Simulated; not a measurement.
With plane-wave PAW PBE+D3(BJ), WS₂ in the hexagonal phase (P6_3/mmc; W on 2c, S on 4f) relaxes to a = 3.154 Å, c = 12.141 Å. W has 6 nearest neighbours from 2.41 Å (trigonal prismatic); S has 3 nearest neighbours from 2.41 Å (trigonal pyramidal). Against the elements it lies at -0.88 eV/atom, with no fitted shifts.

It is gapped at this level: 0.88 eV (indirect). The valence maximum lies at Γ and the conduction minimum on the K–Γ line, 48 % of the way from K (6 equivalent valleys). HSE06 on the same cell gives 1.39 eV. Gap from PBE+D3(BJ) with spin–orbit coupling: 0.84 eV. Electrons at the band edge weigh 0.45, 0.51, 0.52 mₑ (principal values). The hole mass is 0.55, 0.55, 0.88 mₑ (principal values).

The bulk modulus is 48.8 GPa. The relaxed-ion elastic constants in GPa are C11 = 253, C12 = 53.0, C13 = 10.4, C33 = 65.3, C44 = 21.4. The elastic constants imply a Debye temperature near 316 K. Perturbation theory gives ε∞ = 14.1 (xx = yy), 6.63 (zz). Letting the ions move raises it to ε0 = 14.2 (xx = yy), 6.66 (zz). Born charges are W -0.54, S +0.27 e. The phonon dispersion is stable (no imaginary branch). Without the LO–TO term the highest mode at Γ lies at 438 cm⁻¹. Bader charges are W +1.36, S -0.68 e.

Measured, for comparison: gap (eV) 1.35 [bulk 2H; room temperature; as given in Carlos M. O. Bastos, Rafael Besse, Juarez L. F. Da Silva et al., Physical Review Materials (2019), arXiv:1903.08112] against 0.88 (0.84 with spin–orbit coupling); HSE06 1.39; a (Å) 3.153 [room temperature; 300 K; as given in arXiv:1605.07067] against 3.154; c (Å) 12.323 [room temperature; 300 K; as given in arXiv:1605.07067] against 12.141. The calculation is for a static lattice.

The cell was relaxed with PBE+D3(BJ) under the symmetry of its start. The run is not spin-polarised. The references are the lowest solids computed at this level, not always the standard phases. Scalar-relativistic: spin–orbit coupling is off unless named, which matters more the heavier the elements.

Potentials: the later of the program's two PAW sets.
